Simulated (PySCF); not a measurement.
**wB97X/def2-TZVPPD run of HCl (hydrogen chloride)**

What is the vertical electron affinity of HCl (hydrogen chloride) at wB97X/def2-TZVPPD? Input form: a Python script.

Program for the calculation: PySCF 2.14.0.

4 further runs of the same task are left out: 4 set aside as unsound or not needed. Runs told in other sessions of the task aren't counted.

**Measured values to compare with.**

From NIST CCCBDB; in doubt, as an older value, an estimate or one at odds with other calculations, for the gas: dipole moment 1.08 D.

How close the calculation comes is told below.

**1. The structure to begin with**

HCl has 2 atoms, charge 0, and is taken as a singlet. SMILES: `Cl`. The coordinates come from a PBE0-D4/def2-TZVP relaxation.

Bond lengths: Cl1–H2 1.279 Å.

**2. The energy at wB97X/def2-TZVPPD**

Contents of job.py:

```python
from pyscf import gto, dft

mol = gto.M(
    atom='''
Cl     1.031790    -0.337316     0.530635
H     -1.031790     0.337316    -0.530635
''',
    basis='def2-tzvppd',
    unit='bohr',
    max_memory=1860,
    verbose=3,
    charge=0,
)

mf = dft.RKS(mol, xc='wb97x')
mf.grids.level = 5
mf.conv_tol = 1e-10
mf.kernel()
if not mf.converged:
    mf = mf.newton().run(mf.mo_coeff, mf.mo_occ)

e_tot = mf.e_tot
print('Final energy', e_tot)
```

Started as:

```console
$ OMP_NUM_THREADS=1 python job.py
```

The program printed:

```text
converged SCF energy = -460.817383536852
Final energy -460.817383536852
```

Wall time 4.2 s (1 thread of Arm Neoverse V1, shared host); peak memory 0.31 GiB.

**3. The doublet anion, same level**

Contents of calc.py:

```python
from pyscf import gto, dft

mol = gto.M(
    atom='''
Cl     0.546000    -0.178500     0.280800
H     -0.546000     0.178500    -0.280800
''',
    verbose=3,
    max_memory=1860,
    spin=1,
    basis='def2-tzvppd',
    charge=-1,
)

myscf = dft.UKS(mol)
myscf.xc = 'wb97x'
myscf.conv_tol = 1e-10
myscf.grids.level = 5
myscf.kernel()
if not myscf.converged:
    myscf = myscf.newton().run(myscf.mo_coeff, myscf.mo_occ)

e_final = myscf.e_tot
print('Final energy', e_final)
```

Started as:

```console
$ OMP_NUM_THREADS=1 python calc.py
```

The program printed:

```text
WARN: HOMO 0.0302768191595355 >= LUMO 0.0302768191595462

converged SCF energy = -460.759653680229  <S^2> = 0.75066838  2S+1 = 2.0006683
Final energy -460.75965368022884
```

Run time: 9 s. Hardware: 1 thread of Arm Neoverse V1, shared host; peak memory 0.32 GiB.

**4. Summary of results**

At wB97X/def2-TZVPPD:

| quantity | value |
| --- | --- |
| singlet HCl: total energy | -460.81738 Eh |
| singlet HCl: dipole moment | 1.14 D |
| singlet HCl: HOMO energy | -12.03 eV |
| singlet HCl: LUMO energy | 1.84 eV |
| singlet HCl: HOMO–LUMO gap | 13.87 eV |
| doublet anion: total energy | -460.75965 Eh |
| doublet anion: HOMO energy (highest over α and β) | 1.50 eV |
| doublet anion: LUMO energy (lowest over α and β) | 6.15 eV |
| doublet anion: ⟨S²⟩ | 0.751 |
| vertical electron affinity (to the doublet anion) | -1.571 eV |

In words: The anion lies 1.57 eV (36 kcal/mol) above the neutral: the electron isn't bound at this level, and such a value depends on the basis. At wB97X/def2-TZVPPD: The measured dipole moment is 1.08 D (NIST CCCBDB; in doubt, as an older value, an estimate or one at odds with other calculations); the computed value is 0.06 D (6 %) too high. The HOMO (doublet anion) lies at positive energy, 1.50 eV, from the functional's self-interaction, a short basis or an electron that isn't bound; only total energies against the neutral tell.
